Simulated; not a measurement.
Chalcopyrite CuGaS2, treated with r²SCAN+rVV10 (plane waves, PAW).

Run with plane-wave cutoff 560 eV, 10×10×10 k mesh, Fermi–Dirac smearing 0.01 eV, no spin polarisation, scalar-relativistic PAW data made under PBE.

Response to compression and expansion (c/a stays at 1.979):

Shape and atoms are relaxed at each volume.

| V (Å³/atom) | P (GPa) | direct gap at Γ (eV) |
|---|---|---|
| 17.641 | 4.02 | 1.512 |
| 18.008 | 1.89 | 1.395 |
| 18.376 | 0.00 | 1.282 |
| 18.743 | -1.69 | 1.175 |
| 19.111 | -3.20 | 1.072 |

A straight line through the gaps at Γ against ln V gives a volume deformation potential dE_g(Γ)/d ln V of -5.5 eV: the gap at Γ widens under compression.

Measured, for comparison: band gap 2.5 eV (temperature not stated, no zero-point or thermal correction, direct or pseudo-direct at Γ; as tabulated in Ghosh et al. (2024), arXiv:2401.16805).

Note: the bulk modulus comes from volumes at which shape and atoms were relaxed.

Spin–orbit coupling is not included.
